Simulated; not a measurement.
# AlHO (singlet): correlated methods under varied settings at a displaced geometry (v2)

What do other methods and options give for AlHO (singlet) at this geometry, and how long do they take?

Program: an electronic-structure code, Gaussian basis. Level of theory: the settings change from run to run. These are calculated values, not measurements.

10 further runs of the same task are left out: 3 for a known fault of the program, 2 that didn't finish, 5 set aside as unsound or not needed.

### Step 1. What is computed

The geometry is a PBE0/def2-TZVP stationary point (not a proven minimum) with its atoms shifted at random (size 0.100 Å).

3 atoms, charge 0, spin multiplicity 1.

Atoms are counted from 1 here; the program's logs count them from 0.

Bond lengths: Al1–O2 1.591 Å, Al1–H3 1.574 Å. Angles: O2–Al1–H3 170.8°.

Coordinates:

```xyz
3
charge 0, multiplicity 1
Al    0.08438    0.00522    0.00347
O    -0.08050    0.01360   -1.57869
H    -0.00388   -0.01883    1.57522
```

### Step 2. CASCI(6,4)/def2-SVP

The input, in.yaml:

```yaml
crystal:
  periodic: [false, false, false]
  atoms:
    - {symbol: Al, position_ang: [0.084376, 0.005225, 0.003469]}
    - {symbol: O, position_ang: [-0.080498, 0.013599, -1.578686]}
    - {symbol: H, position_ang: [-0.003878, -0.018825, 1.575217]}
basis:
  gaussian: {orbitals: def2-SVP}
correlation: {active_space: {window: {electrons: 6, orbitals: 4}, fixed_orbitals: true}}
```

The run is started by

```bash
$ dft run in.yaml --threads 1 --pin off --events-out ev --progress --plain --max-ram 2393MiB
```

The log of the run:

```text
Functional definition: HF
  name "HF"
  cite "Fock, Z. Phys. 61, 126 (1930) doi:10.1007/BF01340294"
  parent pbe
  exchange = exact_x
  correlation = 0
337 factors; integrals over basis functions are off by at most 1.2e-3 eV
mean field evaluation 1: about -8624.3047 eV, gradient 5.2e1 eV
mean field evaluation 2: about -8624.3094 eV, gradient 5.2e1 eV
mean field evaluation 4: about -8630.6771 eV, gradient 4.3e0 eV
mean field evaluation 8: about -8630.7538 eV, gradient 1.5e-3 eV
mean field -8630.75375446 eV, -317.1743503416 hartree, gradient 2.1e-6 eV, S^2 0.000000; 0 other end points of the search recorded, 0 dependent functions left out
reference -8630.75375446 eV, -317.1743503416 hartree; 11, 11 occupied and 26, 26 virtual orbitals, 337 factors
state -8630.80308771 eV, -317.1761633048 hartree
Total energy: -8630.80308771 eV, -317.1761633048 hartree
```

It took 0.12 s on 1 thread of Arm Neoverse V2, shared host.

From the report: 10 determinants; active occupations 2.00, 2.00, 2.00, 0.00.

### Step 3. HF/def2-SVPD

Changes to in.yaml since step 2:

```diff
@@ -7,3 +7,6 @@
 basis:
-  gaussian: {orbitals: def2-SVP}
-correlation: {active_space: {window: {electrons: 6, orbitals: 4}, fixed_orbitals: true}}
+  gaussian: {orbitals: def2-SVPD}
+magnetization: {spin_polarized: true, initial_magnetization: 0}
+hamiltonian: {xc: hf}
+scf: {lower_state_search: full}
+output: {forces: true, orbitals: {seedname: orbitals}}
```

The command is unchanged.

The log of the run (excerpt; [...] marks lines left out):

```text
Functional definition: HF
  name "HF"
  cite "Fock, Z. Phys. 61, 126 (1930) doi:10.1007/BF01340294"
  parent pbe
[...]
512 factors; integrals over basis functions are off by at most 7.7e-4 eV
[...]
mean field -8631.11144084 eV, -317.1874950733 hartree, gradient 1.7e-5 eV, S^2 0.000000; 1 other end points of the search recorded, 0 dependent functions left out
[...]
reference -8631.11144084 eV, -317.1874950733 hartree; 11, 11 occupied and 44, 44 virtual orbitals, 512 factors
Total energy: -8631.11144084 eV, -317.1874950733 hartree
Atom 0 at     0.084376     0.005225     0.003469 Å, force    -0.441229    -0.026923    -0.052238 eV/Å
Atom 1 at    -0.080498     0.013599    -1.578686 Å, force     0.230030     0.010141     0.357366 eV/Å
Atom 2 at    -0.003878    -0.018825     1.575217 Å, force     0.211199     0.016781    -0.305129 eV/Å
Dipole moment:     0.196393    -0.002046     1.212496 e Å
```

It took 0.69 s on 1 thread of Arm Neoverse V2, shared host.

From the report: ⟨S²⟩ of the determinant 0.000 (pure singlet: 0.00).

### Step 4. HF/def2-SVP

Changes to in.yaml since step 3:

```diff
@@ -7,6 +7,6 @@
 basis:
-  gaussian: {orbitals: def2-SVPD}
+  gaussian: {orbitals: def2-SVP, fitting: {mean_field: def2-universal-jkfit}}
 magnetization: {spin_polarized: true, initial_magnetization: 0}
 hamiltonian: {xc: hf}
-scf: {lower_state_search: full}
+accuracy: high
 output: {forces: true, orbitals: {seedname: orbitals}}
```

The command is unchanged.

The log of the run (excerpt; [...] marks lines left out):

```text
Functional definition: HF
  name "HF"
  cite "Fock, Z. Phys. 61, 126 (1930) doi:10.1007/BF01340294"
  parent pbe
[...]
223 factors; integrals over basis functions are off by at most 3.8e-1 eV
[...]
mean field -8630.75227858 eV, -317.1742961038 hartree, gradient 1.9e-8 eV, S^2 0.000000; 1 other end points of the search recorded, 0 dependent functions left out
[...]
reference -8630.75227858 eV, -317.1742961038 hartree; 11, 11 occupied and 26, 26 virtual orbitals, 223 factors
Total energy: -8630.75227858 eV, -317.1742961038 hartree
Atom 0 at     0.084376     0.005225     0.003469 Å, force    -0.489348    -0.022801    -0.656178 eV/Å
Atom 1 at    -0.080498     0.013599    -1.578686 Å, force     0.286200     0.006222     0.986752 eV/Å
Atom 2 at    -0.003878    -0.018825     1.575217 Å, force     0.203148     0.016579    -0.330573 eV/Å
Dipole moment:     0.189202    -0.000928     1.079654 e Å
```

It took 0.27 s on 1 thread of Arm Neoverse V2, shared host.

From the report: ⟨S²⟩ of the determinant 0.000 (pure singlet: 0.00).

### Step 5. MP2 on UHF/STO-3G

The input, in.yaml:

```yaml
crystal:
  periodic: [false, false, false]
  atoms:
    - {symbol: Al, position_ang: [0.084376, 0.005225, 0.003469]}
    - {symbol: O, position_ang: [-0.080498, 0.013599, -1.578686]}
    - {symbol: H, position_ang: [-0.003878, -0.018825, 1.575217]}
basis:
  gaussian: {orbitals: STO-3G}
magnetization: {spin_polarized: true, initial_magnetization: 0}
correlation: {method: mp2, electrons: all}
accuracy: high
```

Same command.

The log of the run:

```text
Functional definition: HF
  name "HF"
  cite "Fock, Z. Phys. 61, 126 (1930) doi:10.1007/BF01340294"
  parent pbe
  exchange = exact_x
  correlation = 0
245 factors; integrals over basis functions are off by at most 1.3e-8 eV
mean field evaluation 1: about -8519.1984 eV, gradient 2.6e1 eV
mean field evaluation 2: about -8519.2034 eV, gradient 2.7e1 eV
mean field evaluation 4: about -8526.1509 eV, gradient 3.0e0 eV
mean field evaluation 8: about -8526.2409 eV, gradient 6.5e-4 eV
mean field evaluation 16: about -8520.6654 eV, gradient 1.9e1 eV
mean field evaluation 32: about -8526.2368 eV, gradient 8.5e-2 eV
mean field evaluation 64: about -8523.7741 eV, gradient 4.3e-2 eV
mean field evaluation 96: about -8526.2374 eV, gradient 2.4e-2 eV
mean field -8526.23736311 eV, -313.3334438032 hartree, gradient 4.1e-9 eV, S^2 0.000000; 8 other end points of the search recorded, 0 dependent functions left out
reference -8526.23736311 eV, -313.3334438032 hartree; 11, 11 occupied and 4, 4 virtual orbitals, 245 factors
second order -3.51895547 eV of doubles, -0.00000000 eV of singles
Total energy: -8529.75631858 eV, -313.4627630313 hartree
```

It took 0.18 s on 1 thread of Arm Neoverse V2, shared host.

From the report: ⟨S²⟩ of the determinant 0.000 (pure singlet: 0.00).

### Step 6. BCCD on RHF/def2-mTZVP

The input, in.yaml:

```yaml
crystal:
  periodic: [false, false, false]
  atoms:
    - {symbol: Al, position_ang: [0.084376, 0.005225, 0.003469]}
    - {symbol: O, position_ang: [-0.080498, 0.013599, -1.578686]}
    - {symbol: H, position_ang: [-0.003878, -0.018825, 1.575217]}
basis:
  gaussian: {orbitals: def2-mTZVP}
magnetization: {spin_polarized: false}
hamiltonian: {pseudopotentials: {relativity: none}}
correlation: {method: bccd, electrons: valence}
```

Launched as before.

The log of the run (excerpt; [...] marks lines left out):

```text
Functional definition: HF
  name "HF"
  cite "Fock, Z. Phys. 61, 126 (1930) doi:10.1007/BF01340294"
  parent pbe
[...]
439 factors; integrals over basis functions are off by at most 7.2e-4 eV
[...]
mean field -8635.60252564 eV, -317.3525393955 hartree, gradient 2.4e-6 eV, S^2 0.000000; 0 other end points of the search recorded, 0 dependent functions left out
6 core orbitals not correlated: weight in the atoms' cores, before any rotation towards them, 1.000 or more for the frozen orbitals, at most 0.000 for the correlated occupied ones
reference -8635.60252564 eV, -317.3525393955 hartree; 5, 5 occupied and 38, 38 virtual orbitals, 439 factors
second order -7.53692798 eV of doubles, -0.00000000 eV of singles
cycle   1  -6.87625410 eV  change    6.6e-1 eV  update   1.5e-1
[...]
cycle  12  -7.40573047 eV  change   -9.8e-6 eV  update   6.8e-6
Total energy: -8643.00825610 eV, -317.6246949703 hartree
```

Run time: 0.45 s. Hardware: 1 thread of Arm Neoverse V2, shared host.

From the report: correlation -7.4057 eV; largest double amplitude 0.04.

### Step 7. MRCISD+Q(relaxed)(14,7)/STO-3G

The input, in.yaml:

```yaml
crystal:
  periodic: [false, false, false]
  atoms:
    - {symbol: Al, position_ang: [0.084376, 0.005225, 0.003469]}
    - {symbol: O, position_ang: [-0.080498, 0.013599, -1.578686]}
    - {symbol: H, position_ang: [-0.003878, -0.018825, 1.575217]}
basis:
  gaussian: {orbitals: STO-3G}
correlation: {method: fic_mrcisd_q_relaxed, electrons: all, active_space: {window: {electrons: 14, orbitals: 7}}}
```

Launched as before.

The log of the run (excerpt; [...] marks lines left out):

```text
Functional definition: HF
  name "HF"
  cite "Fock, Z. Phys. 61, 126 (1930) doi:10.1007/BF01340294"
  parent pbe
[...]
177 factors; integrals over basis functions are off by at most 2.7e-5 eV
[...]
mean field -8526.23731700 eV, -313.3334421085 hartree, gradient 1.1e-6 eV, S^2 0.000000; 0 other end points of the search recorded, 0 dependent functions left out
reference -8526.23731700 eV, -313.3334421085 hartree; 11, 11 occupied and 4, 4 virtual orbitals, 177 factors
state -8526.23731700 eV, -313.3334421085 hartree
contracted CI cycle   1: correlation 0.00000000 eV, 0.0000000000 hartree, residual 1.31e1 eV
contracted CI cycle   2: correlation -2.98456899 eV, -0.1096808873 hartree, residual 3.92e0 eV
contracted CI cycle   3: correlation -3.47775027 eV, -0.1278049652 hartree, residual 1.79e0 eV
contracted CI cycle   4: correlation -3.55305101 eV, -0.1305722162 hartree, residual 9.13e-1 eV
contracted CI cycle   5: correlation -3.56401087 eV, -0.1309749837 hartree, residual 2.75e-1 eV
contracted CI cycle   6: correlation -3.56529787 eV, -0.1310222802 hartree, residual 7.50e-2 eV
contracted CI cycle   7: correlation -3.56546224 eV, -0.1310283205 hartree, residual 3.54e-2 eV
contracted CI cycle   8: correlation -3.56548874 eV, -0.1310292943 hartree, residual 1.42e-2 eV
contracted CI cycle   9: correlation -3.56549308 eV, -0.1310294537 hartree, residual 5.41e-3 eV
contracted CI cycle  10: correlation -3.56549358 eV, -0.1310294722 hartree, residual 2.16e-3 eV
contracted CI cycle  11: correlation -3.56549371 eV, -0.1310294772 hartree, residual 1.23e-3 eV
contracted CI cycle  12: correlation -3.56549374 eV, -0.1310294781 hartree, residual 5.13e-4 eV
state -8526.23731700 eV, -313.3334421085 hartree; corrected -8530.24860953 eV, -313.4808543902 hartree
WARN: 7 active orbitals are nearly empty or full. The corrections depend on them more than the energy does, and are more stable in an active space without them
Total energy: -8530.24860953 eV, -313.4808543902 hartree
```

Wall time 0.72 s (1 thread of Arm Neoverse V2, shared host).

From the report: 1 determinant; active occupations 2.00, 2.00, 2.00, 2.00, 2.00, 2.00, 2.00. The report marks this result as in doubt.

### Step 8. BCCD/cc-pVTZ

The input, in.yaml:

```yaml
crystal:
  periodic: [false, false, false]
  atoms:
    - {symbol: Al, position_ang: [0.084376, 0.005225, 0.003469]}
    - {symbol: O, position_ang: [-0.080498, 0.013599, -1.578686]}
    - {symbol: H, position_ang: [-0.003878, -0.018825, 1.575217]}
basis:
  gaussian: {orbitals: cc-pVTZ}
magnetization: {spin_polarized: false}
hamiltonian: {xc: {name: r2SCAN}}
correlation: {method: bccd, electrons: valence}
```

Same command.

The log of the run (excerpt; [...] marks lines left out):

```text
Functional definition: r2SCAN
  name "r2SCAN"
  cite "Furness, Kaplan, Ning, Perdew & Sun, J. Phys. Chem. Lett. 11, 8208 (2020) doi:10.1021/acs.jpclett.0c02405"
  cite "Furness, Kaplan, Ning, Perdew & Sun, J. Phys. Chem. Lett. 11, 9248 (2020) doi:10.1021/acs.jpclett.0c03077"
  parent r2scan
[...]
475 factors; integrals over basis functions are off by at most 1.1e-3 eV
[...]
mean field -8658.69969225 eV, -318.2013446127 hartree, gradient 8.1e-6 eV, S^2 0.000000; 0 other end points of the search recorded, 0 dependent functions left out
6 core orbitals not correlated: weight in the atoms' cores, before any rotation towards them, 1.000 or more for the frozen orbitals, at most 0.000 for the correlated occupied ones
reference -8635.29247978 eV, -317.3411454204 hartree; 5, 5 occupied and 67, 67 virtual orbitals, 475 factors
second order -9.71549082 eV of doubles, -0.36515852 eV of singles
cycle   1  -8.46828131 eV  change     1.6e0 eV  update   2.1e-1
[...]
cycle  14  -9.30937942 eV  change    2.8e-6 eV  update   1.4e-6
Total energy: -8644.60185920 eV, -317.6832588039 hartree
```

It took 2.9 s on 1 thread of Arm Neoverse V2, shared host.

From the report: correlation -9.3094 eV; largest double amplitude 0.04.

### Step 9. CASSCF(2,7)/6-31G

The input, in.yaml:

```yaml
crystal:
  periodic: [false, false, false]
  atoms:
    - {symbol: Al, position_ang: [0.084376, 0.005225, 0.003469]}
    - {symbol: O, position_ang: [-0.080498, 0.013599, -1.578686]}
    - {symbol: H, position_ang: [-0.003878, -0.018825, 1.575217]}
basis:
  gaussian: {orbitals: 6-31G}
correlation: {active_space: {window: {electrons: 2, orbitals: 7}}}
output: {forces: true}
```

Launched as before.

The log of the run (excerpt; [...] marks lines left out):

```text
Functional definition: HF
  name "HF"
  cite "Fock, Z. Phys. 61, 126 (1930) doi:10.1007/BF01340294"
  parent pbe
[...]
248 factors; integrals over basis functions are off by at most 1.1e-4 eV
[...]
mean field -8632.68645253 eV, -317.2453756854 hartree, gradient 2.6e-6 eV, S^2 0.000000; 0 other end points of the search recorded, 0 dependent functions left out
reference -8632.68645253 eV, -317.2453756854 hartree; 11, 11 occupied and 13, 13 virtual orbitals, 248 factors
state -8633.42908442 eV, -317.2726669040 hartree
[...]
Total energy: -8633.42908442 eV, -317.2726669040 hartree
Atom 0 at     0.084376     0.005225     0.003469 Å, force     0.613308     0.007226     2.632336 eV/Å
Atom 1 at    -0.080498     0.013599    -1.578686 Å, force    -0.441382     0.002597    -2.555414 eV/Å
Atom 2 at    -0.003878    -0.018825     1.575217 Å, force    -0.171926    -0.009823    -0.076923 eV/Å
Dipole moment:     0.026428    -0.010097     0.995740 e Å
```

Wall time 1.8 s (1 thread of Arm Neoverse V2, shared host).

From the report: 49 determinants; active occupations 1.93, 0.07, 0.00, 0.00, 0.00, 0.00, 0.00.

### Step 10. CCSD(T) on RHF/STO-3G

Changes to in.yaml since step 9:

```diff
@@ -7,4 +7,5 @@
 basis:
-  gaussian: {orbitals: 6-31G}
-correlation: {active_space: {window: {electrons: 2, orbitals: 7}}}
+  gaussian: {orbitals: STO-3G}
+magnetization: {spin_polarized: false}
+correlation: {method: ccsd_t, electrons: outside_noble_gas}
 output: {forces: true}
```

Launched as before.

The log of the run (excerpt; [...] marks lines left out):

```text
Functional definition: HF
  name "HF"
  cite "Fock, Z. Phys. 61, 126 (1930) doi:10.1007/BF01340294"
  parent pbe
[...]
177 factors; integrals over basis functions are off by at most 2.7e-5 eV
[...]
mean field -8526.23731700 eV, -313.3334421085 hartree, gradient 1.1e-6 eV, S^2 0.000000; 0 other end points of the search recorded, 0 dependent functions left out
6 core orbitals not correlated: weight in the atoms' cores, before any rotation towards them, 1.000 or more for the frozen orbitals, at most 0.000 for the correlated occupied ones
reference -8526.23731700 eV, -313.3334421085 hartree; 5, 5 occupied and 4, 4 virtual orbitals, 177 factors
second order -3.32963164 eV of doubles, -0.00000000 eV of singles
cycle   1  -2.73017574 eV  change    6.0e-1 eV  update   2.3e-1
[...]
cycle  13  -3.46297649 eV  change   -2.0e-6 eV  update   2.7e-6
perturbative correction -0.52162628 eV, -0.0191694124 hartree
[...]
Total energy: -8530.22191978 eV, -313.4798735597 hartree
Atom 0 at     0.084376     0.005225     0.003469 Å, force    -0.237683    -0.026107     0.955509 eV/Å
Atom 1 at    -0.080498     0.013599    -1.578686 Å, force     0.101052     0.001772     0.384426 eV/Å
Atom 2 at    -0.003878    -0.018825     1.575217 Å, force     0.136631     0.024335    -1.339935 eV/Å
Dipole moment:     0.075067     0.000586     0.347454 e Å
```

It took 0.18 s on 1 thread of Arm Neoverse V2, shared host.

From the report: correlation -3.9846 eV; T1 0.049; largest double amplitude 0.09.

### Step 11. The runs in one table

 † marks a result that the program doubts.

```csv
level,correlated,functions,energy (eV),time
"CASCI(6,4)/def2-SVP",,37,-8630.8031,0.12 s
HF/def2-SVPD,,55,-8631.1114,0.69 s
HF/def2-SVP,,37,-8630.7523,0.27 s
MP2 on UHF/STO-3G,all,15,-8529.7563,0.18 s
BCCD on RHF/def2-mTZVP,valence,49,-8643.0083,0.45 s
"MRCISD+Q(relaxed)(14,7)/STO-3G †",all,15,-8530.2486,0.72 s
BCCD/cc-pVTZ (on r2SCAN orbitals),valence,78,-8644.6019,2.9 s
"CASSCF(2,7)/6-31G",,24,-8633.4291,1.8 s
CCSD(T) on RHF/STO-3G,outside noble gas,15,-8530.2219,0.18 s
```

### Step 12. Outcome

| quantity | value |
| --- | --- |
| runs | 9 |
| quickest | CASCI(6,4)/def2-SVP, 0.12 s |
| slowest | BCCD/cc-pVTZ (on r2SCAN orbitals), 2.9 s |

What this shows: Total energies in different bases, with other cores or another treatment of relativity can't be set against each other. BCCD/cc-pVTZ (on r2SCAN orbitals) took 24 times as long as CASCI(6,4)/def2-SVP; the jobs differ in more than the method.
